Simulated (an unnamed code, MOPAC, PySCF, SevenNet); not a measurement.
## How well does each level of theory give the lattice parameter a of zinc-blende InAs?

Reference value: 6.047 Å (measured, static lattice: zero-point anharmonic expansion removed; as tabulated in Mejia-Rodriguez and Trickey (2018), arXiv:1807.09216).

```json
[
 {"level (code)": "PM7 semi-empirical Hartree-Fock (MOPAC)", "value (Å)": "6.061", "error (%)": "+0.23"},
 {"level (code)": "SevenNet-l3i5", "value (Å)": "6.192", "error (%)": "+2.40"},
 {"level (code)": "LDA (unnamed code)", "value (Å)": "6.026", "error (%)": "-0.35"},
 {"level (code)": "PBE (unnamed code)", "value (Å)": "6.186", "error (%)": "+2.30"},
 {"level (code)": "r²SCAN+SOC (unnamed code)", "value (Å)": "6.108", "error (%)": "+1.01"},
 {"level (code)": "r²SCAN0 (unnamed code)", "value (Å)": "6.065", "error (%)": "+0.30"},
 {"level (code)": "Hartree–Fock (unnamed code)", "value (Å)": "6.175", "error (%)": "+2.12"},
 {"level (code)": "MP2 (PySCF)", "value (Å)": "6.154 ± 0.02", "error (%)": "+1.77"},
 {"level (code)": "CCSD (PySCF)", "value (Å)": "6.171 ± 0.02", "error (%)": "+2.05"}
]
```

Once the reference is moved by up to 0.10 % (a margin picked here for doubts on the reference and the settings) and values within 0.10 % count as equal, the nearest can be PM7 semi-empirical Hartree-Fock (MOPAC) (+0.23 %), r²SCAN0 (+0.30 %) or LDA (-0.35 %). By the same margin the farthest can be SevenNet-l3i5 (+2.40 %) or PBE (+2.30 %), or CCSD (+2.05 %) at the upper end of its ± bar. Within 0.5 %: PM7 semi-empirical Hartree-Fock (MOPAC), LDA, r²SCAN0.

A ± on a computed value is a rough bar: the spread of its extrapolation, a floor set from checks against published values, or a statistical error. For MP2 and CCSD, which use pseudopotentials, it leaves out pseudopotential, frozen-core and fitting errors. PM7 semi-empirical Hartree-Fock (MOPAC): the method was fitted mainly to molecules. PM7 semi-empirical Hartree-Fock (MOPAC): the run uses a supercell at the zone centre in place of a k mesh. Cutoffs and k meshes differ between the levels. The unnamed code's density-functional and Hartree–Fock values are scalar-relativistic unless marked +SOC, with PAW data made under PBE.

Machine-learned potentials (SevenNet-l3i5) are trained on DFT data: a solid inside that data is no test of them.

Differences are worked out from the printed values.

The unnamed code is a program for electronic structure.
